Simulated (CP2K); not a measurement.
# CH2N2 (SMILES N#CN) at PBE/DZVP-MOLOPT-SR-GTH (core potential), part 2 of 2

CP2K 2026.2. The steps go on from the part before.

## 3. The triplet at the same level

The input, qs.inp:

```
&global
 project_name qs
 run_type ENERGY
 print_level MEDIUM
&end global

&force_eval
 method Quickstep
 &dft
  basis_set_file_name BASIS_MOLOPT
  potential_file_name GTH_POTENTIALS
  multiplicity 3
  uks T
  &qs
   method GPW
   eps_default 1.0E-10
  &end qs
  &mgrid
   cutoff 400
   rel_cutoff 50
   ngrids 4
  &end mgrid
  &poisson
   periodic NONE
   poisson_solver MULTIPOLE
  &end poisson
  &scf
   scf_guess ATOMIC
   eps_scf 1.0E-06
   max_scf 30
   &ot
    minimizer CG
    preconditioner FULL_ALL
   &end ot
   &outer_scf
    eps_scf 1.0E-06
    max_scf 5
   &end outer_scf
  &end scf
  &xc
   &xc_functional PBE
   &end xc_functional
  &end xc
  &print
   &moments
    periodic F
    reference COM
    max_moment 1
   &end moments
   &mo_cubes
    nlumo 1
    nhomo -1
    write_cube F
   &end mo_cubes
   &hirshfeld OFF
   &end hirshfeld
  &end print
 &end dft
 &subsys
  &cell
   abc 8.3 9.5 9.3
   periodic NONE
  &end cell
  &coord
   N      4.823905     3.477065     5.811075
   C      4.592835     4.223805     4.961915
   N      4.368135     5.061425     3.946895
   H      3.476095     4.952695     3.488925
   H      4.619515     6.022935     4.118995
  &end coord
  &kind N
   basis_set DZVP-MOLOPT-SR-GTH-q5
   potential GTH-PBE-q5
  &end kind
  &kind C
   basis_set DZVP-MOLOPT-SR-GTH-q4
   potential GTH-PBE-q4
  &end kind
  &kind H
   basis_set DZVP-MOLOPT-SR-GTH-q1
   potential GTH-PBE-q1
  &end kind
 &end subsys
&end force_eval
```

Started as:

```bash
$ OMP_NUM_THREADS=1 cp2k.psmp qs.inp > qs.out
```

The program printed:

```text
CP2K| version string:                                       CP2K version 2026.2
 CP2K| Input file name                                                    qs.inp

 GLOBAL| Basis set file name                                        BASIS_MOLOPT
 GLOBAL| Potential file name                                      GTH_POTENTIALS
 GLOBAL| Coordinate file name                                      __STD_INPUT__
 GLOBAL| Method name                                                        CP2K
 GLOBAL| Project name                                                         qs
 GLOBAL| Run type                                                         ENERGY
 GLOBAL| FFT library                                                       FFTW3
 GLOBAL| Diagonalization library                                       ScaLAPACK
 GLOBAL| Global print level                                               MEDIUM
 GLOBAL| Total number of message passing processes                             1
 GLOBAL| Number of threads for this process                                    1
 GLOBAL| CPU model name                                                  UNKNOWN

 CELL| Volume [angstrom^3]:                                           733.305000
 CELL| Vector a [angstrom]:       8.300     0.000     0.000   |a| =     8.300000
 CELL| Vector b [angstrom]:       0.000     9.500     0.000   |b| =     9.500000
 CELL| Vector c [angstrom]:       0.000     0.000     9.300   |c| =     9.300000
 CELL| Angle (b,c), alpha [degree]:                                    90.000000
 CELL| Angle (a,c), beta  [degree]:                                    90.000000
 CELL| Angle (a,b), gamma [degree]:                                    90.000000
 CELL| Numerically orthorhombic:                                             YES
 CELL| Periodicity                                                          NONE

 GENERATE|  Preliminary Number of Bonds generated:                             0
 GENERATE|  Achieved consistency in connectivity generation.

 PW_GRID| Information for grid number                                          1
 PW_GRID| Cutoff [a.u.]                                                     35.3
 PW_GRID| spherical cutoff:                                                   NO
 PW_GRID|   Bounds   1              0      49                Points:          50
 PW_GRID|   Bounds   2              0      49                Points:          50
 PW_GRID|   Bounds   3              0      49                Points:          50
 PW_GRID| Volume element (a.u.^3)  0.3959E-01     Volume (a.u.^3)      4948.5875
 PW_GRID| Grid span                                                    HALFSPACE

 DFT| Spin unrestricted (spin-polarized) Kohn-Sham calculation               UKS
 DFT| Multiplicity                                                             3
 DFT| Number of spin states                                                    2
 DFT| Charge                                                                   0
 DFT| Self-interaction correction (SIC)                                       NO
 DFT| Cutoffs: density                                              1.000000E-10
 DFT|          gradient                                             1.000000E-10
 DFT|          tau                                                  1.000000E-10
 DFT|          cutoff_smoothing_range                               0.000000E+00
 DFT| XC density smoothing                                                  NONE
 DFT| XC derivatives                                                          PW

 FUNCTIONAL| PBE:

 QS| Method:                                                                 GPW
 QS| Density plane wave grid type                        NON-SPHERICAL FULLSPACE
 QS| Number of grid levels:                                                    4
 QS| Density cutoff [a.u.]:                                                200.0
 QS| Multi grid cutoff [a.u.]: 1) grid level                               200.0
 QS|                           2) grid level                                66.7
 QS|                           3) grid level                                22.2
 QS|                           4) grid level                                 7.4
 QS| Grid level progression factor:                                          3.0
 QS| Relative density cutoff [a.u.]:                                        25.0
 QS| Interaction thresholds: eps_pgf_orb:                                1.0E-05
 QS|                         eps_filter_matrix:                          0.0E+00
 QS|                         eps_core_charge:                            1.0E-12
 QS|                         eps_rho_gspace:                             1.0E-10
 QS|                         eps_rho_rspace:                             1.0E-10
 QS|                         eps_gvg_rspace:                             1.0E-05
 QS|                         eps_ppl:                                    1.0E-02
 QS|                         eps_ppnl:                                   1.0E-07

 ATOMIC KIND INFORMATION

  1. Atomic kind: N                                     Number of atoms:       2

     Orbital Basis Set                                     DZVP-MOLOPT-SR-GTH-q5

       Number of orbital shell sets:                                           1
       Number of orbital shells:                                               5
       Number of primitive Cartesian functions:                                5
[... 155 lines left out ...]
  Decoupling Energy:                                               0.0024817109
[... 3 lines left out ...]
  Decoupling Energy:                                               0.0008619044
[... 3 lines left out ...]
  Decoupling Energy:                                               0.0015559807
[... 3 lines left out ...]
  Decoupling Energy:                                               0.0024154262
[... 3 lines left out ...]
  Decoupling Energy:                                               0.0000883501
[... 3 lines left out ...]
  Decoupling Energy:                                               0.0002802854
[... 3 lines left out ...]
  Decoupling Energy:                                               0.0010968816
[... 3 lines left out ...]
  Decoupling Energy:                                               0.0007352114
[... 3 lines left out ...]
  Decoupling Energy:                                               0.0006444155
[... 3 lines left out ...]
  Decoupling Energy:                                               0.0007435702
[... 3 lines left out ...]
  Decoupling Energy:                                               0.0007929894
[... 3 lines left out ...]
  Decoupling Energy:                                               0.0007879390
[... 3 lines left out ...]
  Decoupling Energy:                                               0.0008297855
[... 3 lines left out ...]
  Decoupling Energy:                                               0.0007940798
[... 3 lines left out ...]
  Decoupling Energy:                                               0.0008349510
[... 3 lines left out ...]
  Decoupling Energy:                                               0.0008119953
[... 3 lines left out ...]
  Decoupling Energy:                                               0.0008080284
[... 3 lines left out ...]
  Decoupling Energy:                                               0.0008264986
[... 3 lines left out ...]
  Decoupling Energy:                                               0.0008398449
[... 3 lines left out ...]
  Decoupling Energy:                                               0.0008206554
[... 3 lines left out ...]
  Decoupling Energy:                                               0.0008503410
[... 3 lines left out ...]
  Decoupling Energy:                                               0.0008511595
[... 3 lines left out ...]
  Decoupling Energy:                                               0.0008726179
[... 3 lines left out ...]
  Decoupling Energy:                                               0.0008646480
[... 3 lines left out ...]
  Decoupling Energy:                                               0.0008733853
[... 3 lines left out ...]
  Decoupling Energy:                                               0.0008727966
[... 3 lines left out ...]
  Decoupling Energy:                                               0.0008722241
[... 3 lines left out ...]
  Decoupling Energy:                                               0.0008704729
[... 3 lines left out ...]
  Decoupling Energy:                                               0.0008713608
[... 3 lines left out ...]
  Decoupling Energy:                                               0.0008692475
[... 12 lines left out ...]
  Hartree energy:                                              26.76056704897244
[... 2 lines left out ...]
  Total energy:                                               -26.50545500275335
[... 12 lines left out ...]
  Step     Update method      Time    Convergence         Total energy    Change
[... 3 lines left out ...]
  Decoupling Energy:                                               0.0008702570
[... 3 lines left out ...]
  Decoupling Energy:                                               0.0008764976
[... 3 lines left out ...]
  Decoupling Energy:                                               0.0008711236
[... 3 lines left out ...]
  Decoupling Energy:                                               0.0008711401
[... 3 lines left out ...]
  Decoupling Energy:                                               0.0008712428
[... 3 lines left out ...]
  Decoupling Energy:                                               0.0008714703
[... 3 lines left out ...]
  Decoupling Energy:                                               0.0008714631
[... 3 lines left out ...]
  Decoupling Energy:                                               0.0008714298
[... 1 line left out ...]
  Decoupling Energy:                                               0.0008714175
     9 OT CG       0.48E+00    1.5     0.00000283       -26.5054589314 -2.40E-09
  Decoupling Energy:                                               0.0008717418
     - OT LS       0.18E+00    0.9                      -26.5054589304
  Decoupling Energy:                                               0.0008715384
    10 OT CG       0.18E+00    1.6     0.00000117       -26.5054589320 -5.65E-10
  Decoupling Energy:                                               0.0008715271
     - OT LS       0.30E+00    0.9                      -26.5054589321
  Decoupling Energy:                                               0.0008715194
    11 OT CG       0.30E+00    1.5     0.00000039       -26.5054589321 -1.63E-10

  *** SCF run converged in    11 steps ***

  Electronic density on regular grids:        -15.9999999999        0.0000000001
  Core density on regular grids:               15.9999999991       -0.0000000009
  Total charge density on r-space grids:       -0.0000000008
  Total charge density g-space grids:          -0.0000000008

  Overlap energy of the core charge distribution:               0.00000754335375
  Self energy of the core charge distribution:                -65.85719352399479
  Core Hamiltonian energy:                                     20.09523699656093
  Hartree energy:                                              26.76154208033875
  Exchange-correlation energy:                                 -7.50505202839800

  Total energy:                                               -26.50545893213936

  outer SCF iter =    2 RMS gradient =   0.39E-06 energy =        -26.5054589321
  outer SCF loop converged in   2 iterations or   80 steps

  Integrated spin density:                                          2.0000000000
  Integrated absolute spin density:                                 2.0222972047
  Ideal and single determinant S**2 :                    2.000000       2.005390

 !-----------------------------------------------------------------------------!
                     Mulliken Population Analysis

 #  Atom  Element  Kind  Atomic population (alpha,beta) Net charge  Spin moment
       1     N        1         3.196794     2.271377    -0.468171     0.925417
       2     C        2         2.205632     1.523047     0.271321     0.682585
       3     N        1         2.635177     2.385738    -0.020915     0.249438
       4     H        3         0.464117     0.419368     0.116514     0.044749
       5     H        3         0.498280     0.400469     0.101251     0.097811
 # Total charge and spin        9.000000     7.000000     0.000000     2.000000

 !-----------------------------------------------------------------------------!

 ELECTRIC/MAGNETIC MOMENTS
  Reference Point [Bohr]              8.63382294      8.15359224      9.16730487
  Charges
    Electronic=    -16.00000000    Core=    16.00000000    Total=     0.00000000
  Dipoles are based on the traditional operator.
  Dipole moment [Debye]
    X= -0.1522024E+01 Y=  0.3183587E+01 Z= -0.2968851E+01  Total=      4.6114917

  Eigenvalues of the occupied subspace spin            1
 ---------------------------------------------
      -0.90794099     -0.83880262     -0.56407908     -0.53016153
      -0.39535213     -0.31814898     -0.31550912     -0.28548083
      -0.02113841
 Fermi Energy [eV] :   -0.575205

  Eigenvalues of the occupied subspace spin            2
 ---------------------------------------------
      -0.88815472     -0.79875390     -0.54778479     -0.51634651
      -0.35513256     -0.28523767     -0.26275720
 Fermi Energy [eV] :   -7.149987

  Using OT eigensolver for additional unoccupied orbitals spin            1
  Lowest Eigenvalues of the unoccupied subspace spin            1
 -----------------------------------------------------
 OT| Eigensolver reached convergence in 165 iterations
       0.02080559

  Using OT eigensolver for additional unoccupied orbitals spin            2
  Lowest Eigenvalues of the unoccupied subspace spin            2
 -----------------------------------------------------
 OT| Eigensolver reached convergence in 95 iterations
      -0.22288841

 HOMO - LUMO gap [eV] :    1.141354
 HOMO - LUMO gap [eV] :    1.084885

 ENERGY| Total FORCE_EVAL ( QS ) energy [hartree]            -26.505458932139362

 MEMORY| Estimated peak process memory [MiB]                                 812

 -------------------------------------------------------------------------------
 ----                             MULTIGRID INFO                            ----
 -------------------------------------------------------------------------------
 count for grid        1:           9713          cutoff [a.u.]          200.00
 count for grid        2:           4475          cutoff [a.u.]           66.67
 count for grid        3:           2567          cutoff [a.u.]           22.22
 count for grid        4:            755          cutoff [a.u.]            7.41
 total gridlevel count  :          17510

 -------------------------------------------------------------------------------
 -                                                                             -
 -                                T I M I N G                                  -
 -                                                                             -
 -------------------------------------------------------------------------------
 SUBROUTINE                       CALLS  ASD         SELF TIME        TOTAL TIME
                                MAXIMUM       AVERAGE  MAXIMUM  AVERAGE  MAXIMUM
 CP2K                                 1  1.0    0.110    0.110   99.619   99.619
 qs_energies                          1  2.0    0.000    0.000   99.162   99.162
 scf_env_do_scf                       1  3.0    0.000    0.000   97.659   97.659
 scf_env_do_scf_inner_loop           80  4.0    0.007    0.007   94.952   94.952
 qs_ks_update_qs_env                 82  5.0    0.001    0.001   78.485   78.485
 rebuild_ks_matrix                   80  6.0    0.000    0.000   78.480   78.480
 qs_ks_build_kohn_sham_matrix        80  7.0    0.010    0.010   78.480   78.480
 qs_vxc_create                       80  8.0    0.001    0.001   67.246   67.246
 fft_wrap_pw1pw2                   1988 10.1    0.035    0.035   50.776   50.776
 xc_rho_set_and_dset_create          80 10.0    0.919    0.919   49.689   49.689
 fft_wrap_pw1pw2_200               1256 11.7    0.253    0.253   48.423   48.423
 xc_vxc_pw_create                    41  9.0    0.594    0.594   43.170   43.170
 xc_functional_eval                  80 11.0    0.001    0.001   31.852   31.852
 pbe_lsd_eval                        80 12.0   31.851   31.851   31.851   31.851
 fft3d_s                           1989 12.1   30.156   30.156   30.168   30.168
 -------------------------------------------------------------------------------

 -------------------------------------------------------------------------------
```

Run time: 100 s. Hardware: 1 thread of Arm Neoverse V1, shared host; peak memory 0.79 GiB.

## 4. Results

The summary covers parts 1 to 2.

At PBE/DZVP-MOLOPT-SR-GTH (core potential):

```
                                        quantity         value
                           singlet: total energy  -26.73288 Eh
                          singlet: dipole moment        4.60 D
                            singlet: HOMO energy      -6.59 eV
                            singlet: LUMO energy      -0.02 eV
                          singlet: HOMO–LUMO gap       6.56 eV
                           triplet: total energy  -26.50546 Eh
                          triplet: dipole moment        4.61 D
     triplet: HOMO energy (highest over α and β)      -0.58 eV
                                   triplet: ⟨S²⟩         2.005
vertical energy of the triplet above the singlet      6.188 eV
```

What this shows: At this shape the triplet lies 6.19 eV (597 kJ/mol) above the singlet. At PBE/DZVP-MOLOPT-SR-GTH: Experiment gives 4.32 D for the dipole moment (NIST CCCBDB), so the computed value is 0.28 D (6 %) too high.
